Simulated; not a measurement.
In HSE06 in a plane-wave PAW code, CaSe in the rock salt structure (Fm-3m) relaxes to a = 5.942 Å. Ca has 6 nearest neighbours from 2.97 Å (octahedral); Se has 6 nearest neighbours from 2.97 Å (octahedral).

It is gapped at this level: 3.01 eV (indirect). The valence maximum lies at Γ and the conduction minimum at X (3 equivalent valleys). Gap from HSE06 with spin–orbit coupling: 2.86 eV (at the special points and the edges found without it).

The bulk modulus is 50.7 GPa. Bader charges are Ca +1.51, Se -1.51 e.

Measured, for comparison: gap (eV) 3.85 [indirect; temperature not stated; as given in arXiv:2211.14644] against 3.01 (2.86 with spin–orbit coupling); a (Å) 5.916 [room temperature; as given in M J Lucero, T M Henderson, G E Scuseria, Journal of Physics Condensed Matter (2012), arXiv:1111.4515] against 5.942; B₀ (GPa) 51.0 [temperature not stated; as given in S. C. Rakesh Roshan, N. Yedukondalu, Rajmohan Muthaiah et al., ACS Applied Energy Materials (2021), arXiv:2110.13857] against 50.7. The calculation is for a static lattice.

The HSE06 relaxation kept the symmetry of its start. The hybrid was solved on a coarse mesh, the path and, where they were found, the r²SCAN edge points; its band edges are the extreme levels among these. Spin–orbit coupling is left out wherever it is not named.

Potentials: the later of the program's two PAW sets.
